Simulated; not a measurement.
Question: P (black phosphorus, Cmce) is relaxed with the unnamed program at the r²SCAN+D4 level (PAW). What lattice parameters of the conventional cell result?

Answer: a = 3.298 Å, b = 10.688 Å, c = 4.473 Å.

Question: Give the free coordinates with the occupied sites.

Answer: In one choice of origin and axes:

```
atom  site  symmetry       x       y       z
----  ----  --------  ------  ------  ------
P       8f       m..  0.0000  0.4012  0.4144
```

Question: Is it a metal or does it have a gap at this level?

Answer: No gap at this level.

Measured, for comparison: gap (eV) 0.35 [temperature not stated; as given in arXiv:1807.05623] against 0.00. The calculation is for a static lattice.

The cell was relaxed with r²SCAN+D4 under the symmetry of its start.

Potentials: the later of the program's two PAW sets.
